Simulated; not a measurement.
# CH₂Al (quartet): PBE, revPBE, r2SCAN, PBE0, B3LYP, wB97M-V over vertical spin and charge gaps, cc-pVTZ, part 2 of 3

Gaussian basis; cc-pVTZ, all electrons in the functionals. Earlier steps stand in the parts before.

### 15 PBE0, charge 0, doublet

in.yaml reads:

```yaml
crystal:
  periodic: [false, false, false]
  atoms:
    - {symbol: Al, position_ang: [0.000000, -0.074388, 0.613390]}
    - {symbol: C, position_ang: [0.000000, 0.010117, -1.308029]}
    - {symbol: H, position_ang: [0.000000, 1.321704, 1.420502]}
    - {symbol: H, position_ang: [0.000000, 0.549036, -2.253748]}
basis:
  gaussian: {orbitals: cc-pVTZ}
magnetization: {spin_polarized: true, initial_magnetization: 1}
hamiltonian: {xc: {name: PBE0}}
output: {forces: true, orbitals: {seedname: orbitals}}
```

The run is started by

```bash
> dft run in.yaml --threads 2 --pin off --events-out ev --progress --plain --max-ram 16896MiB --backend cuda --devices 0, --max-vram 18GiB
```

The log of the run, cut to the lines that bear on the results:

```text
Functional definition: PBE0
  name "PBE0"
  cite "Adamo & Barone, J. Chem. Phys. 110, 6158 (1999) doi:10.1063/1.478522"
  cite "Perdew, Burke & Ernzerhof, Phys. Rev. Lett. 77, 3865 (1996) doi:10.1103/PhysRevLett.77.3865"
  parent pbe
[...]
578 factors; their error is unknown
[...]
mean field -7657.63997273 eV, -281.4130784629 hartree, gradient 8.4e-6 eV, S^2 1.654175; 9 other end points of the search recorded, 0 dependent functions left out
[...]
Total energy: -7657.63999956 eV, -281.4130794492 hartree
Atom 0 at     0.000000    -0.074388     0.613390 Å, force     0.000000     0.013158    -0.615379 eV/Å
Atom 1 at     0.000000     0.010117    -1.308029 Å, force    -0.000000     0.583951     0.821254 eV/Å
Atom 2 at     0.000000     1.321704     1.420502 Å, force    -0.000000    -0.191269    -0.069685 eV/Å
Atom 3 at     0.000000     0.549036    -2.253748 Å, force     0.000000    -0.405840    -0.136191 eV/Å
Dipole moment:     0.000000     0.017660    -0.015378 e Å
```

Run time: 4.6 s. Hardware: 1 × H100 (card shared with other runs) with 2 threads of AMD EPYC 7R13, shared host; peak host memory 0.82 GiB.

From the report: ⟨S²⟩ of the determinant 1.654 (pure doublet: 0.75). The determinant is far from a pure spin state, so its energy mixes those of several spin states (harmless only where they are near-degenerate, as at dissociation).

From charge 0, quartet: -0.011 eV.

### 16 PBE0, charge 0, sextet

in.yaml: that of step 15 with these lines changed.

```diff
@@ -9,3 +9,3 @@
   gaussian: {orbitals: cc-pVTZ}
-magnetization: {spin_polarized: true, initial_magnetization: 1}
+magnetization: {spin_polarized: true, initial_magnetization: 5}
 hamiltonian: {xc: {name: PBE0}}
```

Launched as before.

The log of the run, cut to the lines that bear on the results:

```text
Functional definition: PBE0
  name "PBE0"
  cite "Adamo & Barone, J. Chem. Phys. 110, 6158 (1999) doi:10.1063/1.478522"
  cite "Perdew, Burke & Ernzerhof, Phys. Rev. Lett. 77, 3865 (1996) doi:10.1103/PhysRevLett.77.3865"
  parent pbe
[...]
578 factors; their error is unknown
[...]
mean field -7652.12630298 eV, -281.2104548371 hartree, gradient 2.5e-5 eV, S^2 8.759882; 0 other end points of the search recorded, 0 dependent functions left out
[...]
Total energy: -7652.12633283 eV, -281.2104559338 hartree
Atom 0 at     0.000000    -0.074388     0.613390 Å, force     0.000000    -3.052035     0.549776 eV/Å
Atom 1 at     0.000000     0.010117    -1.308029 Å, force    -0.000000     0.718673    -1.363020 eV/Å
Atom 2 at     0.000000     1.321704     1.420502 Å, force    -0.000000     2.472935     0.806840 eV/Å
Atom 3 at     0.000000     0.549036    -2.253748 Å, force     0.000000    -0.139572     0.006404 eV/Å
Dipole moment:     0.000000     0.378122    -0.132185 e Å
```

Wall time 1.3 s (1 × H100 (card shared with other runs) with 2 threads of AMD EPYC 7R13, shared host); peak host memory 0.81 GiB.

From the report: ⟨S²⟩ of the determinant 8.760 (pure sextet: 8.75).

From charge 0, quartet: +5.503 eV.

Orbitals, density, ELF and potential are computed afterwards from the orbital file.

Frontier orbitals at PBE0/cc-pVTZ (alpha spin), with the share of their density that lies nearest to each atom:

```
orbital  energy (eV)                     lies on
   HOMO        -3.66  Al1 64 %; H3 23 %; C2 11 %
   LUMO         0.15  Al1 35 %; H3 31 %; C2 20 %
```

ELF in a plane through or near 4 of the atoms.

Ten even steps from ' ' (0.00) to '@' (1.00):
```
                                  ..                    
                              ..::--::....              
                            ::==******++--..            
                          ..::++##%%##**++::            
              ..::::::..  ..::++####%%##++--..          
            ..::==****++--::::....::==**++--            
            ..--++######**++..  ----..==--::            
            ::--++####**%%##  --**##::......            
          ..==**##++--::##%%::==####........            
          --##%%@@**--==##%%==..==::..++++--            
        ..++@@@@@@@@++--##%%**::  ::**@@@@%%--          
        ::**@@@@@@@@%%**####**--::**@@@@@@@@**::        
        ..++@@@@@@@@##======::..::##@@@@@@@@##--        
          --##%%@@##==::......  ..++@@@@@@@@**::        
          ..==****==::..          --##%%%%%%==..        
                                    ..----::            
                                                        
                                                        
                                                        
                                                        
```
The map spans 9.0 Å across and 6.6 Å up, centred on the molecule. Atoms in the plane (x, y in Å): Al1 (0.9, 0.7), C2 (-1.0, 0.3), H3 (1.9, -0.6), H4 (-1.8, -0.4).

On the surface of density 0.002 e/bohr³ the electrostatic potential runs from -0.78 V near Al1 to 1.81 V near H3.

The spin density lies nearest to C2 41 %; Al1 33 %; H3 22 %.

### 17 PBE0, charge 1, triplet

in.yaml: that of step 16 with these lines changed.

```diff
@@ -9,3 +9,4 @@
   gaussian: {orbitals: cc-pVTZ}
-magnetization: {spin_polarized: true, initial_magnetization: 5}
+total_charge: 1
+magnetization: {spin_polarized: true, initial_magnetization: 2}
 hamiltonian: {xc: {name: PBE0}}
```

Same command.

The log of the run, cut to the lines that bear on the results:

```text
Functional definition: PBE0
  name "PBE0"
  cite "Adamo & Barone, J. Chem. Phys. 110, 6158 (1999) doi:10.1063/1.478522"
  cite "Perdew, Burke & Ernzerhof, Phys. Rev. Lett. 77, 3865 (1996) doi:10.1103/PhysRevLett.77.3865"
  parent pbe
[...]
578 factors; their error is unknown
[...]
mean field -7649.75873227 eV, -281.1234482181 hartree, gradient 3.9e-5 eV, S^2 2.019652; 0 other end points of the search recorded, 0 dependent functions left out
[...]
Total energy: -7649.75876297 eV, -281.1234493464 hartree
Atom 0 at     0.000000    -0.074388     0.613390 Å, force     0.000000     1.539248    -2.005602 eV/Å
Atom 1 at     0.000000     0.010117    -1.308029 Å, force    -0.000000    -0.248139     1.649395 eV/Å
Atom 2 at     0.000000     1.321704     1.420502 Å, force    -0.000000    -0.940748     0.466650 eV/Å
Atom 3 at     0.000000     0.549036    -2.253748 Å, force     0.000000    -0.350360    -0.110442 eV/Å
Dipole moment:     0.000000    -0.277868     0.501115 e Å
```

Wall time 1.8 s (1 × H100 (card shared with other runs) with 2 threads of AMD EPYC 7R13, shared host); peak host memory 0.82 GiB.

From the report: ⟨S²⟩ of the determinant 2.020 (pure triplet: 2.00).

From charge 0, quartet: +7.871 eV.

### 18 PBE0, charge 1, quintet

in.yaml: that of step 17 with these lines changed.

```diff
@@ -10,3 +10,3 @@
 total_charge: 1
-magnetization: {spin_polarized: true, initial_magnetization: 2}
+magnetization: {spin_polarized: true, initial_magnetization: 4}
 hamiltonian: {xc: {name: PBE0}}
```

Launched as before.

The log of the run, cut to the lines that bear on the results:

```text
Functional definition: PBE0
  name "PBE0"
  cite "Adamo & Barone, J. Chem. Phys. 110, 6158 (1999) doi:10.1063/1.478522"
  cite "Perdew, Burke & Ernzerhof, Phys. Rev. Lett. 77, 3865 (1996) doi:10.1103/PhysRevLett.77.3865"
  parent pbe
[...]
578 factors; their error is unknown
[...]
mean field -7646.41544124 eV, -281.0005845391 hartree, gradient 1.9e-5 eV, S^2 6.013166; 0 other end points of the search recorded, 0 dependent functions left out
[...]
Total energy: -7646.41547192 eV, -281.0005856666 hartree
Atom 0 at     0.000000    -0.074388     0.613390 Å, force     0.000000    -3.035821    -0.156326 eV/Å
Atom 1 at     0.000000     0.010117    -1.308029 Å, force    -0.000000     0.489013    -0.301572 eV/Å
Atom 2 at     0.000000     1.321704     1.420502 Å, force    -0.000000     2.462741     0.708063 eV/Å
Atom 3 at     0.000000     0.549036    -2.253748 Å, force     0.000000     0.084067    -0.250165 eV/Å
Dipole moment:     0.000000     0.344327     0.284644 e Å
```

It took 2.1 s on 1 × H100 (card shared with other runs) with 2 threads of AMD EPYC 7R13, shared host; peak host memory 0.81 GiB.

From the report: ⟨S²⟩ of the determinant 6.013 (pure quintet: 6.00).

From charge 0, quartet: +11.214 eV.

Orbitals, density, ELF and potential are computed afterwards from the orbital file.

Frontier orbitals at PBE0/cc-pVTZ (alpha spin), with the share of their density that lies nearest to each atom:

```csv
orbital,energy (eV),lies on
HOMO-1,-14.28,C2 81 %; Al1 11 %; H4 8 %
HOMO,-12.36,Al1 78 %; H3 13 %; C2 7 %
LUMO,-7.69,Al1 68 %; H3 19 %; C2 11 %
```

ELF in a plane through or near 4 of the atoms.

Ten even steps from '0' (0.00) to '9' (1.00):
```
0000000000000000121000000000
0000000000000013676420000000
0000000000000037999985000000
0000000000000148999998200000
0000000012110147999999400000
0000000246653222136998410000
0000001357876410331786200000
0000002467777603672443000000
0000014675327724761332000000
0000027896347841421776200000
0000149999537863138999620000
0000159999877763489999951000
0000049999753321489999960000
0000027897521100379999840000
0000003554210000158999620000
0000000000000000013653000000
0000000000000000000110000000
0000000000000000000000000000
0000000000000000000000000000
0000000000000000000000000000
```
The map spans 9.0 Å across and 6.6 Å up, centred on the molecule. Atoms in the plane (x, y in Å): Al1 (0.9, 0.7), C2 (-1.0, 0.3), H3 (1.9, -0.6), H4 (-1.8, -0.4).

log10 of the density (e/Å³) in the same plane.

Ten even steps from ' ' (-4.0) to '@' (1.6):
```
                        ....::::::::::::......          
                  ......::::::::------::::::....        
              ....::::::------========------::....      
            ..::::--------======++++======--::....      
          ..::::----==========++++++++====----::..      
        ..::----==++++++++++++++******++++==--::....    
        ..::--==++++************%%##**++++==--::....    
      ..::::==++++**####******%%@@@@##++++==--::....    
      ..::--==++**##%%%%##****##@@@@##++++==--::....    
      ..::--++****##@@@@##******####****++++==--::..    
      ..::--++**##########****************++==--::..    
      ..::--++**######******++++++****##****==--::..    
      ..::--==++****++++++++====++++******++==--::..    
      ..::::====++++++============++++++++++----::..    
        ..::----======------------==========--::..      
            ..::::::::::::::::::::::------::::..        
              ......................::::::....          
                                  ..........            
                                                        
                                                        
```
The map spans 9.0 Å across and 6.6 Å up, centred on the molecule. Atoms in the plane (x, y in Å): Al1 (0.9, 0.7), C2 (-1.0, 0.3), H3 (1.9, -0.6), H4 (-1.8, -0.4).

On the surface of density 0.002 e/bohr³ the electrostatic potential runs from 4.82 V near C2 to 8.61 V near Al1.

The spin density lies nearest to C2 51 %; Al1 25 %; H3 19 %.

### 19 B3LYP, charge 0, quartet

in.yaml: that of step 18 with these lines changed.

```diff
@@ -9,5 +9,3 @@
   gaussian: {orbitals: cc-pVTZ}
-total_charge: 1
-magnetization: {spin_polarized: true, initial_magnetization: 4}
-hamiltonian: {xc: {name: PBE0}}
-output: {forces: true, orbitals: {seedname: orbitals}}
+magnetization: {spin_polarized: true, initial_magnetization: 3}
+hamiltonian: {xc: {name: B3LYP}}
```

The command is unchanged.

The log of the run, cut to the lines that bear on the results:

```text
Functional definition: B3LYP
  name "B3LYP"
  cite "Stephens, Devlin, Chabalowski & Frisch, J. Phys. Chem. 98, 11623 (1994) doi:10.1021/j100096a001"
  cite "Becke, Phys. Rev. A 38, 3098 (1988) doi:10.1103/PhysRevA.38.3098"
  cite "Lee, Yang & Parr, Phys. Rev. B 37, 785 (1988) doi:10.1103/PhysRevB.37.785"
  cite "Vosko, Wilk & Nusair, Can. J. Phys. 58, 1200 (1980) doi:10.1139/p80-159"
[...]
569 factors; their error is unknown
[...]
mean field -7662.74660157 eV, -281.6007436115 hartree, gradient 8.4e-5 eV, S^2 3.757639; 0 other end points of the search recorded, 0 dependent functions left out
reference -7662.74681172 eV, -281.6007513344 hartree; 12, 9 occupied and 80, 83 virtual orbitals, 569 factors
Total energy: -7662.74681172 eV, -281.6007513344 hartree
```

Run time: 2.3 s. Hardware: 1 × H100 (card shared with other runs) with 2 threads of AMD EPYC 7R13, shared host; peak host memory 0.81 GiB.

From the report: ⟨S²⟩ of the determinant 3.758 (pure quartet: 3.75).

### 20 B3LYP, charge 0, doublet

in.yaml: that of step 19 with these lines changed.

```diff
@@ -9,3 +9,3 @@
   gaussian: {orbitals: cc-pVTZ}
-magnetization: {spin_polarized: true, initial_magnetization: 3}
+magnetization: {spin_polarized: true, initial_magnetization: 1}
 hamiltonian: {xc: {name: B3LYP}}
```

Launched as before.

The log of the run, cut to the lines that bear on the results:

```text
Functional definition: B3LYP
  name "B3LYP"
  cite "Stephens, Devlin, Chabalowski & Frisch, J. Phys. Chem. 98, 11623 (1994) doi:10.1021/j100096a001"
  cite "Becke, Phys. Rev. A 38, 3098 (1988) doi:10.1103/PhysRevA.38.3098"
  cite "Lee, Yang & Parr, Phys. Rev. B 37, 785 (1988) doi:10.1103/PhysRevB.37.785"
  cite "Vosko, Wilk & Nusair, Can. J. Phys. 58, 1200 (1980) doi:10.1139/p80-159"
[...]
569 factors; their error is unknown
[...]
mean field -7662.78953353 eV, -281.6023213320 hartree, gradient 3.3e-5 eV, S^2 1.624449; 9 other end points of the search recorded, 0 dependent functions left out
reference -7662.78974173 eV, -281.6023289831 hartree; 11, 10 occupied and 81, 82 virtual orbitals, 569 factors
Total energy: -7662.78974173 eV, -281.6023289831 hartree
```

Run time: 3.3 s. Hardware: 1 × H100 (card shared with other runs) with 2 threads of AMD EPYC 7R13, shared host; peak host memory 0.82 GiB.

From the report: ⟨S²⟩ of the determinant 1.624 (pure doublet: 0.75). The determinant is far from a pure spin state, so its energy mixes those of several spin states (harmless only where they are near-degenerate, as at dissociation).

From charge 0, quartet: -0.043 eV.

### 21 B3LYP, charge 0, sextet

in.yaml: that of step 20 with these lines changed.

```diff
@@ -9,3 +9,3 @@
   gaussian: {orbitals: cc-pVTZ}
-magnetization: {spin_polarized: true, initial_magnetization: 1}
+magnetization: {spin_polarized: true, initial_magnetization: 5}
 hamiltonian: {xc: {name: B3LYP}}
```

Launched as before.

The log of the run, cut to the lines that bear on the results:

```text
Functional definition: B3LYP
  name "B3LYP"
  cite "Stephens, Devlin, Chabalowski & Frisch, J. Phys. Chem. 98, 11623 (1994) doi:10.1021/j100096a001"
  cite "Becke, Phys. Rev. A 38, 3098 (1988) doi:10.1103/PhysRevA.38.3098"
  cite "Lee, Yang & Parr, Phys. Rev. B 37, 785 (1988) doi:10.1103/PhysRevB.37.785"
  cite "Vosko, Wilk & Nusair, Can. J. Phys. 58, 1200 (1980) doi:10.1139/p80-159"
[...]
569 factors; their error is unknown
[...]
mean field -7656.98092802 eV, -281.3888590167 hartree, gradient 6.7e-5 eV, S^2 8.758853; 0 other end points of the search recorded, 0 dependent functions left out
reference -7656.98113630 eV, -281.3888666710 hartree; 13, 8 occupied and 79, 84 virtual orbitals, 569 factors
Total energy: -7656.98113630 eV, -281.3888666710 hartree
```

Wall time 1.2 s (1 × H100 (card shared with other runs) with 2 threads of AMD EPYC 7R13, shared host); peak host memory 0.81 GiB.

From the report: ⟨S²⟩ of the determinant 8.759 (pure sextet: 8.75).

From charge 0, quartet: +5.766 eV.

### 22 B3LYP, charge 1, triplet

in.yaml: that of step 21 with these lines changed.

```diff
@@ -9,3 +9,4 @@
   gaussian: {orbitals: cc-pVTZ}
-magnetization: {spin_polarized: true, initial_magnetization: 5}
+total_charge: 1
+magnetization: {spin_polarized: true, initial_magnetization: 2}
 hamiltonian: {xc: {name: B3LYP}}
```

Launched as before.

The log of the run, cut to the lines that bear on the results:

```text
Functional definition: B3LYP
  name "B3LYP"
  cite "Stephens, Devlin, Chabalowski & Frisch, J. Phys. Chem. 98, 11623 (1994) doi:10.1021/j100096a001"
  cite "Becke, Phys. Rev. A 38, 3098 (1988) doi:10.1103/PhysRevA.38.3098"
  cite "Lee, Yang & Parr, Phys. Rev. B 37, 785 (1988) doi:10.1103/PhysRevB.37.785"
  cite "Vosko, Wilk & Nusair, Can. J. Phys. 58, 1200 (1980) doi:10.1139/p80-159"
[...]
569 factors; their error is unknown
[...]
mean field -7654.90364069 eV, -281.3125201154 hartree, gradient 5.5e-5 eV, S^2 2.015980; 0 other end points of the search recorded, 0 dependent functions left out
reference -7654.90385601 eV, -281.3125280281 hartree; 11, 9 occupied and 81, 83 virtual orbitals, 569 factors
Total energy: -7654.90385601 eV, -281.3125280281 hartree
```

Run time: 2 s. Hardware: 1 × H100 (card shared with other runs) with 2 threads of AMD EPYC 7R13, shared host; peak host memory 0.81 GiB.

From the report: ⟨S²⟩ of the determinant 2.016 (pure triplet: 2.00).

From charge 0, quartet: +7.843 eV.

### 23 B3LYP, charge 1, quintet

in.yaml: that of step 22 with these lines changed.

```diff
@@ -10,3 +10,3 @@
 total_charge: 1
-magnetization: {spin_polarized: true, initial_magnetization: 2}
+magnetization: {spin_polarized: true, initial_magnetization: 4}
 hamiltonian: {xc: {name: B3LYP}}
```

The command is unchanged.

The log of the run, cut to the lines that bear on the results:

```text
Functional definition: B3LYP
  name "B3LYP"
  cite "Stephens, Devlin, Chabalowski & Frisch, J. Phys. Chem. 98, 11623 (1994) doi:10.1021/j100096a001"
  cite "Becke, Phys. Rev. A 38, 3098 (1988) doi:10.1103/PhysRevA.38.3098"
  cite "Lee, Yang & Parr, Phys. Rev. B 37, 785 (1988) doi:10.1103/PhysRevB.37.785"
  cite "Vosko, Wilk & Nusair, Can. J. Phys. 58, 1200 (1980) doi:10.1139/p80-159"
[...]
569 factors; their error is unknown
[...]
mean field -7651.45113202 eV, -281.1856427618 hartree, gradient 7.0e-5 eV, S^2 6.011011; 0 other end points of the search recorded, 0 dependent functions left out
reference -7651.45134409 eV, -281.1856505552 hartree; 12, 8 occupied and 80, 84 virtual orbitals, 569 factors
Total energy: -7651.45134409 eV, -281.1856505552 hartree
```

It took 2 s on 1 × H100 (card shared with other runs) with 2 threads of AMD EPYC 7R13, shared host; peak host memory 0.81 GiB.

From the report: ⟨S²⟩ of the determinant 6.011 (pure quintet: 6.00).

From charge 0, quartet: +11.295 eV.

### 24 wB97M-V, charge 0, quartet

in.yaml: that of step 23 with these lines changed.

```diff
@@ -9,4 +9,4 @@
   gaussian: {orbitals: cc-pVTZ}
-total_charge: 1
-magnetization: {spin_polarized: true, initial_magnetization: 4}
-hamiltonian: {xc: {name: B3LYP}}
+magnetization: {spin_polarized: true, initial_magnetization: 3}
+hamiltonian: {xc: {name: wB97M-V}}
+output: {orbitals: {seedname: orbitals}}
```

The command is unchanged.

The log of the run, cut to the lines that bear on the results:

```text
Functional definition: wB97M-V
  name "wB97M-V"
  cite "Mardirossian & Head-Gordon, J. Chem. Phys. 144, 214110 (2016) doi:10.1063/1.4952647"
  cite "Becke, J. Chem. Phys. 107, 8554 (1997) doi:10.1063/1.475007"
  cite "Vydrov & Van Voorhis, J. Chem. Phys. 133, 244103 (2010) doi:10.1063/1.3521275"
  # Of w^i u^j: cxij and so on, Table III.
[...]
  gx(w, u) = 1 - cx + cx01*u + cx10*w
[...]
      + integral(e_c_pw_mod_opposite_spin*gos(b97_w_opposite, b97_u_opposite)) + vv10(b, c)
557 factors; their error is unknown
144 factors; integrals over basis functions are off by at most 2.8e-5 eV
[...]
mean field -7660.87452973 eV, -281.5319462405 hartree, gradient 7.9e-5 eV, S^2 3.756177; 0 other end points of the search recorded, 0 dependent functions left out
reference -7660.87456944 eV, -281.5319476996 hartree; 12, 9 occupied and 80, 83 virtual orbitals, 557 factors
Total energy: -7660.87456944 eV, -281.5319476996 hartree
```

Wall time 2.3 s (1 × H100 (card shared with other runs) with 2 threads of AMD EPYC 7R13, shared host); peak host memory 0.85 GiB.

From the report: ⟨S²⟩ of the determinant 3.756 (pure quartet: 3.75).

[end of part 2 of 3]
